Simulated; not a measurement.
# AlH2− (singlet): correlated methods under varied settings at a displaced geometry (v1), part 2 of 2

Gaussian basis; the settings change from run to run. Earlier steps stand in the parts before.

## Step 6: CASSCF(4,5)/6-31G*

The input, in.yaml:

```yaml
crystal:
  periodic: [false, false, false]
  atoms:
    - {symbol: Al, position_ang: [-0.001609, -0.081988, 0.002257]}
    - {symbol: H, position_ang: [-0.002442, 1.067710, -1.241777]}
    - {symbol: H, position_ang: [0.045522, 1.127021, 1.181370]}
basis:
  gaussian: {orbitals: "6-31G*"}
total_charge: -1
correlation: {active_space: {window: {electrons: 4, orbitals: 5}}}
scf: {lower_state_search: light}
```

The run is started by

```console
dft run in.yaml --threads 1 --pin off --events-out ev --progress --plain --max-ram 2393MiB
```

What it wrote:

```text
Functional definition: HF
  name "HF"
  cite "Fock, Z. Phys. 61, 126 (1930) doi:10.1007/BF01340294"
  parent pbe
  exchange = exact_x
  correlation = 0
229 factors; integrals over basis functions are off by at most 5.7e-4 eV
mean field evaluation 1: about -6612.0973 eV, gradient 6.9e0 eV
mean field evaluation 2: about -6612.0989 eV, gradient 7.0e0 eV
mean field evaluation 4: about -6612.4515 eV, gradient 3.9e-1 eV
mean field evaluation 8: about -6612.4532 eV, gradient 1.5e-6 eV
mean field -6612.45319002 eV, -243.0031726513 hartree, gradient 1.5e-6 eV, S^2 0.000000; 0 other end points of the search recorded, 0 dependent functions left out
reference -6612.45319002 eV, -243.0031726513 hartree; 8, 8 occupied and 15, 15 virtual orbitals, 229 factors
state -6613.36456639 eV, -243.0366651152 hartree
Total energy: -6613.36456639 eV, -243.0366651152 hartree
```

Run time: 1.5 s. Hardware: 1 thread of Intel Xeon at 2.50GHz, shared host.

From the report: 100 determinants; active occupations 1.98, 1.91, 0.07, 0.03, 0.01.

## Step 7: CCSDT/6-31G

Changes to in.yaml since step 6:

```diff
@@ -7,5 +7,6 @@
 basis:
-  gaussian: {orbitals: "6-31G*"}
+  gaussian: {orbitals: 6-31G}
 total_charge: -1
-correlation: {active_space: {window: {electrons: 4, orbitals: 5}}}
-scf: {lower_state_search: light}
+magnetization: {spin_polarized: false}
+hamiltonian: {xc: {name: PBE0}}
+correlation: {method: ccsdt, electrons: valence}
```

The command is unchanged.

What it wrote:

```text
Functional definition: PBE0
  name "PBE0"
  cite "Adamo & Barone, J. Chem. Phys. 110, 6158 (1999) doi:10.1063/1.478522"
  cite "Perdew, Burke & Ernzerhof, Phys. Rev. Lett. 77, 3865 (1996) doi:10.1103/PhysRevLett.77.3865"
  parent pbe
  parameter a = 0.25
  parameter kappa = 0.804
  parameter beta = 0.06672455060314922
  exchange = (1 - a)*pbe_x(kappa = kappa, mu = beta*pi^2/3) + a*exact_x
  correlation = pbe_c(beta = beta)
344 factors; integrals over basis functions are off by at most 1.4e-7 eV
mean field evaluation 1: about -6624.1805 eV, gradient 5.0e0 eV
mean field evaluation 2: about -6624.1802 eV, gradient 5.0e0 eV
mean field evaluation 4: about -6624.2963 eV, gradient 2.0e-1 eV
mean field evaluation 8: about -6624.2962 eV, gradient 3.5e-4 eV
mean field -6624.29621443 eV, -243.4383957709 hartree, gradient 7.3e-6 eV, S^2 0.000000; 0 other end points of the search recorded, 0 dependent functions left out; unrestricted orbitals would lower it
mean field evaluation 16: about -6612.0780 eV, gradient 1.1e-1 eV
5 core orbitals not correlated: weight in the atoms' cores, before any rotation towards them, 1.000 or more for the frozen orbitals, at most 0.000 for the correlated occupied ones
reference -6611.91711315 eV, -242.9834721897 hartree; 3, 3 occupied and 9, 9 virtual orbitals, 344 factors
second order -1.13075697 eV of doubles, -0.07134211 eV of singles
cycle   1  -1.50063473 eV  change   -3.0e-1 eV  update   5.9e-2
cycle   2  -1.68172876 eV  change   -1.8e-1 eV  update   2.8e-2
cycle   3  -1.69073489 eV  change   -9.0e-3 eV  update   8.5e-3
cycle   4  -1.69227248 eV  change   -1.5e-3 eV  update   3.2e-3
cycle   5  -1.69173763 eV  change    5.3e-4 eV  update   1.5e-3
cycle   6  -1.69156754 eV  change    1.7e-4 eV  update   6.1e-4
cycle   7  -1.69172901 eV  change   -1.6e-4 eV  update   2.0e-4
cycle   8  -1.69162541 eV  change    1.0e-4 eV  update   6.2e-5
cycle   9  -1.69162923 eV  change   -3.8e-6 eV  update   1.7e-5
cycle  10  -1.69163607 eV  change   -6.8e-6 eV  update   5.2e-6
cycle  11  -1.69163752 eV  change   -1.5e-6 eV  update   1.7e-6
cycle  12  -1.69163693 eV  change    6.0e-7 eV  update   5.5e-7
Total energy: -6613.60875007 eV, -243.0456387002 hartree
```

It took 3.7 s on 1 thread of Intel Xeon at 2.50GHz, shared host.

From the report: correlation -1.6916 eV; T1 0.013; largest double amplitude 0.12. The orbitals are Kohn-Sham ones, so correlation energy and T1 don't compare with those on Hartree-Fock orbitals.

## Step 8: CASCI(2,4)/def2-SVPD

The input, in.yaml:

```yaml
crystal:
  periodic: [false, false, false]
  atoms:
    - {symbol: Al, position_ang: [-0.001609, -0.081988, 0.002257]}
    - {symbol: H, position_ang: [-0.002442, 1.067710, -1.241777]}
    - {symbol: H, position_ang: [0.045522, 1.127021, 1.181370]}
basis:
  gaussian: {orbitals: def2-SVPD}
total_charge: -1
correlation: {active_space: {window: {electrons: 2, orbitals: 4}, fixed_orbitals: true, states: [{multiplicity: 1, weights: [0.5, 1, 0.5]}, {multiplicity: 3, weights: [1]}]}}
accuracy: high
scf: {lower_state_search: off}
```

Same command.

What it wrote:

```text
Functional definition: HF
  name "HF"
  cite "Fock, Z. Phys. 61, 126 (1930) doi:10.1007/BF01340294"
  parent pbe
  exchange = exact_x
  correlation = 0
these checks for a lower state are left out or cut short: stability, starts, cluster_reference, orbital_swaps, neighbouring_geometries, increment
726 factors; integrals over basis functions are off by at most 3.9e-9 eV
mean field evaluation 1: about -6610.4109 eV, gradient 7.9e0 eV
mean field evaluation 2: about -6610.4123 eV, gradient 7.9e0 eV
mean field evaluation 4: about -6610.8444 eV, gradient 5.7e-1 eV
mean field evaluation 8: about -6610.8494 eV, gradient 1.3e-4 eV
mean field -6610.84938571 eV, -242.9442339302 hartree, gradient 7.5e-9 eV, S^2 0.000000; 0 other end points of the search recorded, 0 dependent functions left out
reference -6610.84938571 eV, -242.9442339302 hartree; 8, 8 occupied and 32, 32 virtual orbitals, 726 factors
state -6611.05852389 eV, -242.9519196166 hartree
state -6608.37855297 eV, -242.8534325018 hartree
state -6607.99712305 eV, -242.8394152109 hartree
state -6610.06652843 eV, -242.9154644556 hartree
Total energy: -6609.32430162 eV, -242.8881881237 hartree
Checks for a lower state left out: stability, starts, cluster_reference, orbital_swaps, neighbouring_geometries, increment
```

It took 1.6 s on 1 thread of Intel Xeon at 2.50GHz, shared host.

From the report: 10 determinants; active occupations (of the averaged states) 1.16, 0.67, 0.17, 0.00.

## Step 9: CCSD(T) on UHF/def2-TZVP

The input, in.yaml:

```yaml
crystal:
  periodic: [false, false, false]
  atoms:
    - {symbol: Al, position_ang: [-0.001609, -0.081988, 0.002257]}
    - {symbol: H, position_ang: [-0.002442, 1.067710, -1.241777]}
    - {symbol: H, position_ang: [0.045522, 1.127021, 1.181370]}
basis:
  gaussian: {orbitals: def2-TZVP}
total_charge: -1
magnetization: {spin_polarized: true, initial_magnetization: 0}
correlation: {method: ccsd_t, electrons: valence}
scf: {omitted_lower_state_checks: [cluster_reference]}
```

The command is unchanged.

What it wrote:

```text
Functional definition: HF
  name "HF"
  cite "Fock, Z. Phys. 61, 126 (1930) doi:10.1007/BF01340294"
  parent pbe
  exchange = exact_x
  correlation = 0
these checks for a lower state are left out or cut short: cluster_reference
326 factors; integrals over basis functions are off by at most 1.1e-3 eV
mean field evaluation 1: about -6612.6603 eV, gradient 5.8e0 eV
mean field evaluation 2: about -6612.6635 eV, gradient 5.8e0 eV
mean field evaluation 4: about -6613.1132 eV, gradient 6.0e-1 eV
mean field evaluation 8: about -6613.1175 eV, gradient 2.2e-3 eV
mean field evaluation 16: about -6613.2621 eV, gradient 2.9e-1 eV
mean field evaluation 32: about -6613.1175 eV, gradient 1.2e-6 eV
mean field -6613.27118450 eV, -243.0332333943 hartree, gradient 2.6e-6 eV, S^2 0.517250; 2 other end points of the search recorded, 0 dependent functions left out
5 core orbitals not correlated: weight in the atoms' cores, before any rotation towards them, 1.000 or more for the frozen orbitals, at most 0.000 for the correlated occupied ones
reference -6613.27118450 eV, -243.0332333943 hartree; 3, 3 occupied and 41, 41 virtual orbitals, 326 factors
second order -2.11617041 eV of doubles, -0.00000000 eV of singles
cycle   1  -2.56650951 eV  change   -4.5e-1 eV  update   7.1e-2
cycle   2  -2.79357443 eV  change   -2.3e-1 eV  update   4.2e-2
cycle   3  -2.84245276 eV  change   -4.9e-2 eV  update   3.0e-2
cycle   4  -2.88614386 eV  change   -4.4e-2 eV  update   2.4e-2
cycle   5  -2.96398792 eV  change   -7.8e-2 eV  update   1.8e-2
cycle   6  -2.97580058 eV  change   -1.2e-2 eV  update   7.7e-3
cycle   7  -2.98091205 eV  change   -5.1e-3 eV  update   3.0e-3
cycle   8  -2.98244387 eV  change   -1.5e-3 eV  update   1.2e-3
cycle   9  -2.98131488 eV  change    1.1e-3 eV  update   5.5e-4
cycle  10  -2.98105202 eV  change    2.6e-4 eV  update   1.6e-4
cycle  11  -2.98110194 eV  change   -5.0e-5 eV  update   5.7e-5
cycle  12  -2.98106022 eV  change    4.2e-5 eV  update   1.7e-5
cycle  13  -2.98106632 eV  change   -6.1e-6 eV  update   5.4e-6
perturbative correction -0.08206391 eV, -0.0030157931 hartree
Total energy: -6616.33431473 eV, -243.1458013539 hartree
Checks for a lower state left out: cluster_reference
```

It took 6.5 s on 1 thread of Intel Xeon at 2.50GHz, shared host.

From the report: ⟨S²⟩ of the determinant 0.517 (pure singlet: 0.00); correlation -3.0631 eV; T1 0.123; largest double amplitude 0.14. The determinant is far from a pure spin state, so its energy mixes those of several spin states (harmless only where they are near-degenerate, as at dissociation).

## Step 10: CCSD(T) on UHF/6-31G*

The input, in.yaml:

```yaml
crystal:
  periodic: [false, false, false]
  atoms:
    - {symbol: Al, position_ang: [-0.001609, -0.081988, 0.002257]}
    - {symbol: H, position_ang: [-0.002442, 1.067710, -1.241777]}
    - {symbol: H, position_ang: [0.045522, 1.127021, 1.181370]}
basis:
  gaussian: {orbitals: "6-31G*"}
total_charge: -1
magnetization: {spin_polarized: true, initial_magnetization: 0}
hamiltonian: {pseudopotentials: {relativity: scalar}}
correlation: {method: ccsd_t, electrons: all}
```

Launched as before.

What it wrote:

```text
Functional definition: HF
  name "HF"
  cite "Fock, Z. Phys. 61, 126 (1930) doi:10.1007/BF01340294"
  parent pbe
  exchange = exact_x
  correlation = 0
229 factors; integrals over basis functions are off by at most 5.7e-4 eV
mean field evaluation 1: about -6622.8758 eV, gradient 4.9e0 eV
mean field evaluation 2: about -6622.8774 eV, gradient 4.9e0 eV
mean field evaluation 4: about -6623.2287 eV, gradient 2.8e-1 eV
mean field evaluation 8: about -6623.2304 eV, gradient 1.2e-6 eV
mean field evaluation 16: about -6623.2982 eV, gradient 6.5e-4 eV
mean field evaluation 32: about -6622.8758 eV, gradient 4.9e0 eV
mean field evaluation 64: about -6622.1284 eV, gradient 1.6e-2 eV
mean field evaluation 96: about -6622.1286 eV, gradient 3.5e-2 eV
mean field -6623.29820428 eV, -243.4017195745 hartree, gradient 8.8e-6 eV, S^2 0.378578; 6 other end points of the search recorded, 0 dependent functions left out
determinant -6623.29820428 eV, -243.4017195745 hartree, with singles and doubles -6625.56989074 eV, -243.4852025122 hartree
determinant -6622.12843145 eV, -243.3587312159 hartree, with singles and doubles -6624.48928754 eV, -243.4454910769 hartree
determinant -6623.23036817 eV, -243.3992266435 hartree, with singles and doubles -6625.58159728 eV, -243.4856327195 hartree
determinant -6623.29820428 eV, -243.4017195745 hartree, with singles and doubles -6625.57610832 eV, -243.4854310041 hartree
determinant -6623.23036817 eV, -243.3992266435 hartree, with singles and doubles -6625.58141267 eV, -243.4856259352 hartree
reference -6623.23036817 eV, -243.3992266435 hartree; 8, 8 occupied and 15, 15 virtual orbitals, 229 factors
second order -1.75692712 eV of doubles, -0.00000000 eV of singles
cycle   1  -2.35104746 eV  change   -3.0e-6 eV  update   1.2e-6
perturbative correction -0.04864000 eV, -0.0017874869 hartree
Total energy: -6625.63005563 eV, -243.4874135309 hartree
Relativity: scalar
```

Run time: 6.5 s. Hardware: 1 thread of Intel Xeon at 2.50GHz, shared host.

From the report: ⟨S²⟩ of the determinant 0.000 (pure singlet: 0.00); correlation -2.3997 eV; T1 0.011; largest double amplitude 0.11.

## Step 11: All runs side by side

| level | correlated | functions | energy (eV) | time |
| --- | --- | --- | --- | --- |
| CCSD on UHF/def2-mTZVP | outside noble gas | 28 | -6614.9225 | 3.9 s |
| CCSD(T)/x2c-TZVPPall (on PBE orbitals) | outside noble gas | 70 | -6628.2178 | 5.5 s |
| BCCD(T) on UHF/def2-SVP | all | 28 | -6613.6652 | 7.5 s |
| CISD/def2-mTZVP | all | 28 | -6616.7110 | 3.9 s |
| CASSCF(4,5)/6-31G* |  | 23 | -6613.3646 | 1.5 s |
| CCSDT/6-31G (on PBE0 orbitals) | valence | 17 | -6613.6088 | 3.7 s |
| CASCI(2,4)/def2-SVPD (mean of several states) |  | 40 | -6609.3243 | 1.6 s |
| CCSD(T) on UHF/def2-TZVP | valence | 49 | -6616.3343 | 6.5 s |
| CCSD(T) on UHF/6-31G* (relativity set) | all | 23 | -6625.6301 | 6.5 s |

## Step 12: Summary of results

What follows sums up all 2 parts.

```
quantity                           value
    runs                               9
quickest       CASSCF(4,5)/6-31G*, 1.5 s
 slowest  BCCD(T) on UHF/def2-SVP, 7.5 s
```

Total energies in different bases, with other cores or another treatment of relativity can't be set against each other. BCCD(T) on UHF/def2-SVP took 5 times as long as CASSCF(4,5)/6-31G*; the jobs differ in more than the method.
